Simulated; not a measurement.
# Methanol (CH₄O): geometry and vibrations

The task is to find a stationary geometry of methanol (CH₄O), check the end point by its vibrations and derive ideal-gas thermochemistry.

Program: an electronic-structure code, Gaussian basis. Level of theory: RKS PBE0-D4/def2-TZVP. These are calculated values, not measurements.

Plan: relaxation at PBE0-D4/def2-TZVP; harmonic vibrations at the same level.

1 further run of the same task is left out (set aside as unsound or not needed).

### Step 1. Where the work starts

SMILES `CO`, 6 atoms, charge 0, spin multiplicity 1.

Atoms are counted from 1 here; the program's logs count them from 0.

Bond lengths: C1–O2 1.406 Å, C1–H3 1.088 Å, C1–H4 1.095 Å, C1–H5 1.095 Å, O2–H6 0.963 Å. Angles: O2–C1–H3 106.5°, O2–C1–H4 111.7°, O2–C1–H5 111.7°, H3–C1–H4 109.0°, H3–C1–H5 108.9°, H4–C1–H5 109.0°, C1–O2–H6 109.1°.

The start is a GFN2-xTB geometry.

### Step 2. Relaxation at PBE0-D4/def2-TZVP

in.yaml

```yaml
crystal:
  periodic: [false, false, false]
  atoms:
    - {symbol: C, position_ang: [-0.089990, -0.211490, -0.281820]}
    - {symbol: O, position_ang: [-0.165360, 0.313310, 1.020890]}
    - {symbol: H, position_ang: [-0.867910, -0.968840, -0.354660]}
    - {symbol: H, position_ang: [0.881350, -0.679560, -0.474250]}
    - {symbol: H, position_ang: [-0.271440, 0.558470, -1.039500]}
    - {symbol: H, position_ang: [0.513340, 0.988120, 1.129340]}
basis:
  gaussian: {orbitals: def2-TZVP}
hamiltonian: {xc: pbe0, dispersion: d4}
relax: {f_tol: 0.005, max_steps: 150}
```

After this run come: Force constants and modes.

Q: Predict the results of all the runs planned. Wanted: point group; shift from the start; total energy; dispersion term; dipole moment; lowest, highest wavenumber; zero-point energy.

The runs gave:

| quantity | value |
| --- | --- |
| point group | Cs |
| steps | 4 |
| shift from the start (rms) | 0.007 Å |
| total energy | -3146.6838 eV |
| dispersion term | -34 meV |
| dipole moment | 1.67 D |
| lowest, highest wavenumber | 306, 3880 cm⁻¹ |
| zero-point energy | 32.3 kcal/mol |
| entropy at 298.15 K | 238.2 J/(mol K) |

**Reading.** The relaxed geometry lies 0.007 Å (rms) from the start; the bond that changed most is O2–H6, from 0.963 to 0.959 Å. No mode is imaginary: a true minimum at this level. The stiffest mode, 3880 cm⁻¹, is an O–H stretch. Harmonic hybrid wavenumbers usually lie a few per cent above measured fundamentals. The largest Mulliken charge, -0.46 e, sits on O2.

**Sources of the measured values.**

“The c2d Spitzer Spectroscopic Survey of Ices Around Low-Mass Young Stellar Objects. IV. NH3 and CH3OH”, 2010, arxiv:1005.2225 reports, for molecules in a matrix of CH4O at 15 K: vibrational band 1125 cm⁻¹.

“High pressure Raman spectroscopy of H2O-CH3OH mixtures”, 2015, pmc:4336930 reports, for a solution of CH4O at 300 K: vibrational band 1465 cm⁻¹; vibrational band 2844 cm⁻¹; vibrational band 2952 cm⁻¹.

“How Vibrational Notations Can Spoil Infrared Spectroscopy: A Case Study on Isolated Methanol”, 2024, pmc:11613289 reports, for molecules in a matrix of CH4O at 6 K: vibrational band 2996.3 cm⁻¹; vibrational band 3690.1 cm⁻¹.

NIST CCCBDB Release 22 (SRD 101), experimental dipoles reports, for the gas of CH4O: dipole moment 1.672 D.

Run times: 3 timed runs behind this (inputs of 6 atoms) took 1.2 to 29 s of wall time each, on 2 threads (processor not recorded). Of these: PBE0-D4/def2-TZVP relaxation, 6 s; PBE0-D4/def2-TZVP vibrational analysis, 29 s. Each time covers all that its run computed. The program was a development build.
